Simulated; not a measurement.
Data sheet: In2O3 (DFT)

In2O3:
```xyz
10
Lattice="2.7564 1.5914 4.8447 -2.7564 1.5914 4.8447 0.0000 -3.1828 4.8447" Properties=species:S:1:pos:R:3 pbc="T T T"
In     0.0000     0.0000     2.0719
In     0.0000     0.0000    12.4622
In     0.0000     0.0000     5.1951
In     0.0000     0.0000     9.3389
O      0.8153    -1.7706     8.4782
O     -0.8153     1.7706     6.0559
O      1.1257     1.5914     8.4782
O     -1.1257    -1.5914     6.0559
O     -1.9410     0.1792     8.4782
O      1.9410    -0.1792     6.0559
```

Space group R-3c (No. 167), corundum; conventional cell a = b = 5.513 Å, c = 14.534 Å, α = β = 90.00°, γ = 120.00°.

Method: PBEsol in a plane-wave PAW code. The cell and atoms are relaxed at this level. Other levels are named where they apply.

**Cell and energy**

```json
{
  "volume_per_atom": "12.75 Å³",
  "density": "7.23 g/cm³",
  "Formation energy from the elements (no fitted shifts)": "-153 kJ/mol-atom"
}
```

**Electronic structure**

```json
{
 "band_gap": "1.11 eV (indirect)",
 "valence_band_maximum": "off the standard path, at k = (0.021, 0.031, 0.323) in fractions of the reciprocal vectors",
 "conduction_band_minimum": "at Γ",
 "smallest_direct_gap_on_the_standard_path": "1.16 eV",
 "electron_effective_mass": "0.15 mₑ (isotropic)",
 "Electron effective mass with spin–orbit coupling": "0.15 mₑ (isotropic)",
 "HSE06 gap on the PBEsol cell": "2.73 eV",
 "Gap with spin–orbit coupling": "1.11 eV"
}
```

**Mechanics**

```json
{
 "Bulk modulus (Birch–Murnaghan fit)": "1610 kbar",
 "Pressure derivative B′": "4.0",
 "Elastic constants (relaxed ions, GPa)": "C11 = 282, C12 = 151, C13 = 113, C14 = 7.3, C33 = 209, C44 = 60.6",
 "mechanical_stability": "stable (all eigenvalues of C positive)",
 "hill_bulk_and_shear_moduli": "166 and 63.1 GPa",
 "Young's modulus": "168 GPa",
 "Poisson's ratio": "0.33",
 "debye_temperature_from_the_elastic_constants": "422 K"
}
```

**Dielectric response**

```json
{
 "Electronic dielectric constant ε∞ (DFPT)": "5.24 (xx = yy), 4.98 (zz)",
 "Born charges (a third of the trace)": "In +3.35, O -2.24 e"
}
```

Measured values beside these (the calculation is for a static lattice, so differences also hold thermal and zero-point effects unless the basis says static lattice):

```tsv
quantity	measured	PBEsol	basis and source
gap (eV)	3.02	1.11 (1.11 with spin–orbit coupling); HSE06 2.73	optical gap; temperature not stated; as given in Jiangang He, Cesare Franchini, Journal of Physics Condensed Matter (2017), arXiv:1706.08159
```

The first step of the workflow began from a Materials Project structure, measured or hypothetical; the Crystallography Open Database files this formula in space group No. 167, but the cells were not matched. It is not the phase usual at ambient conditions (space group No. 206). The PBEsol relaxation kept the symmetry of its start; whether a distortion lowers the energy is not shown. The references are the lowest solids computed at this level, not always the standard phases (solids in place of the gases). Spin–orbit coupling is left out wherever it is not named.

Potentials: the earlier of the program's two PAW sets. The files were generated under PBE; for other functionals the program regenerates the frozen cores, and for LDA and PBEsol the local potential too.
